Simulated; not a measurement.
InN:
```
CELL_PARAMETERS angstrom
      3.53691     0.00000     0.00000
     -1.76845     3.06305     0.00000
      0.00000     0.00000     5.71348
ATOMIC_POSITIONS crystal
  In 0.66667 0.33333 0.00203
  In 0.33333 0.66667 0.50203
  N  0.66667 0.33333 0.62317
  N  0.33333 0.66667 0.12317
```

Relaxed with PBEsol. Special points in fractions of this cell's reciprocal vectors: Γ (0.000, 0.000, 0.000); M (0.500, 0.000, 0.000); K (0.333, 0.333, 0.000); A (0.000, 0.000, 0.500); L (0.500, 0.000, 0.500); H (0.333, 0.333, 0.500).

**Question.** List the band energies nearest the Fermi level at these points for the unnamed program at the PBEsol with spin–orbit coupling level (PAW).

**Answer.** In eV from the Fermi level; about four levels below and three above (degenerate sets whole), none deeper than 8.9 eV; points with the same levels are listed once.

```json
[
 {"k": "Γ", "below": "-0.01 -0.01 -0.01 -0.01", "above": "2.71 2.71 6.80 6.80"},
 {"k": "M", "below": "-1.74 -1.74 -0.90 -0.90", "above": "3.78 3.78 4.37 4.37"},
 {"k": "K", "below": "-2.40 -2.40 -2.34 -2.16 -2.16", "above": "4.80 4.80 5.70"},
 {"k": "A", "below": "-0.45 -0.45 -0.45 -0.45", "above": "2.30 2.30 2.30 2.30"},
 {"k": "L", "below": "-1.57 -1.57 -1.57 -1.57", "above": "3.33 3.33 3.33 3.33"},
 {"k": "H", "below": "-1.28 -1.28 -1.27 -1.27", "above": "5.10 5.10 5.18 5.18"}
]
```

Space group P6_3mc (wurtzite). The cell was relaxed with PBEsol under the symmetry of its start. The measured gap is 0.77 eV (E0, Γ; static lattice; as given in arXiv:2302.06325), which this level misses. The Fermi level of a semimetal is unsure by some 0.05 eV on such meshes.

Potentials: the later of the program's two PAW sets.
